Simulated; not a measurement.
In PBEsol in a plane-wave PAW code, Ta5Si3 in the tetragonal phase (I4/mcm; Ta on 16l, Ta on 4c, Si on 8h, Si on 4a) relaxes to a = 6.503 Å, c = 11.815 Å. Against the elements it lies at -0.67 eV/atom, with no fitted shifts.

Electronic character: metallic (no gap). Gap from PBEsol with spin–orbit coupling: none (metallic).

The bulk modulus is 228 GPa. Bader charges are Ta +0.60 to +0.66, Si -1.15 to -1.04 e.

Measured, for comparison: ΔH_f (eV/atom) -0.39 [room temperature; 298 K; as given in Amanda Wang, Ryan Kingsbury, Matthew McDermott et al., Scientific Reports (2021), doi:10.1038/s41598-021-94550-5] against -0.67. The calculation is for a static lattice.

The workflow started from a Materials Project entry (that database holds measured and hypothetical structures alike); the Crystallography Open Database files this formula in space group No. 140, but the cells were not matched. Whether it is the stable phase at ambient conditions was not checked. Symmetry was held in the PBEsol relaxation; its stability against distortions is not shown here. The run is not spin-polarised. The references are the lowest solids computed at this level, not always the standard phases. Spin–orbit coupling is left out wherever it is not named.

Potentials: the later of the program's two PAW sets.
